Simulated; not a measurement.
Bi (A7 (α-As type)): measured values beside static-lattice DFT from the program (plane waves, PAW), each functional on its own relaxed cell.

Basis and source of the measured values:
- V, B₀: static lattice; 0 K; as given in K. Lejaeghere, V. Van Speybroeck, G. Van Oost et al., Critical reviews in solid state and materials sciences (2013), arXiv:1204.2733
- C11, C12, C13, C33, C44: 0 K or low temperature; 4 K; as given in B. Arnaud, S. Lebègue, G. Raffy, Physical review. B. (2016), arXiv:1602.08959

```json
[
 {"quantity": "V (Å³/atom)", "measured": "?", "LDA": "33.51", "PBE": "36.88", "PBEsol": "34.43"},
 {"quantity": "B₀ (GPa)", "measured": "?", "LDA": "41.3", "PBE": "26.0", "PBEsol": "37.2"},
 {"quantity": "C11 (GPa)", "measured": "?", "LDA": "76.6", "PBE": "–", "PBEsol": "70.8"},
 {"quantity": "C12 (GPa)", "measured": "?", "LDA": "34.4", "PBE": "–", "PBEsol": "32.3"},
 {"quantity": "C13 (GPa)", "measured": "?", "LDA": "30.3", "PBE": "–", "PBEsol": "27.6"},
 {"quantity": "C33 (GPa)", "measured": "?", "LDA": "46.5", "PBE": "–", "PBEsol": "41.1"},
 {"quantity": "C44 (GPa)", "measured": "?", "LDA": "11.7", "PBE": "–", "PBEsol": "10.1"}
]
```

Question: Some entries are withheld; supply them.

Answer: 
- V (Å³/atom), measured: 35.13
- B₀ (GPa), measured: 32.1
- C11 (GPa), measured: 69.3
- C12 (GPa), measured: 24.5
- C13 (GPa), measured: 25.4
- C33 (GPa), measured: 40.4
- C44 (GPa), measured: 13.5

Errors where the measurement is reduced to the static lattice: V: LDA -4.6 %, PBE 5.0 %, PBEsol -2.0 %; B₀: LDA 28.8 %, PBE -19.1 %, PBEsol 15.9 %.

Where the basis is not the static lattice, differences also hold thermal and zero-point effects, which the calculations leave out.

All cells were relaxed under the symmetry of their starts (and spin orders); stability against distortions was not tested throughout. Spin–orbit coupling is left out wherever it is not named.

Potentials: the earlier of the program's two PAW sets. The files were generated under PBE; for other functionals the program regenerates the frozen cores, and for LDA and PBEsol the local potential too.

The program is a plane-wave DFT code.
